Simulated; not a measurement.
ZrNi in space group Cmcm (No. 63; Zr on 4c, Ni on 4c), LDA in a plane-wave PAW code, all energies at zero smearing, with the estimated change up to a 700 eV cutoff added, with one set of potentials and settings (totals compare only within such a set). Cell of 4 atoms (2 Zr, 2 Ni): -19703.666 eV.

```tsv
element	reference phase	E (eV/atom)
Zr	P6/mmm, 3 atoms in the cell	-4077.4793
Ni	Fm-3m, 1 atoms in the cell, spin-polarised	-5773.3813
```

Formation energy per atom, worked out: (-19703.666 − 2×(-4077.4793) − 2×(-5773.3813))/4 = -0.486 eV/atom (-47 kJ per mol of atoms), at 0 K, without zero-point energy or fitted corrections.

Measured, for comparison: ΔH_f (eV/atom) -0.52 [room temperature; 298 K; as given in Amanda Wang, Ryan Kingsbury, Matthew McDermott et al., Scientific Reports (2021), doi:10.1038/s41598-021-94550-5] against -0.49. The calculation is for a static lattice.

The workflow started from a Materials Project entry (that database holds measured and hypothetical structures alike); the Crystallography Open Database files this formula in space group No. 63, but the cells were not matched. Whether it is the stable phase at ambient conditions was not checked. The cell was relaxed with LDA under the symmetry of its start; whether a distortion lowers the energy is not shown. No spin polarisation was allowed. The references are the lowest solids computed at this level, not always the standard phases.

Potentials: the later of the program's two PAW sets.
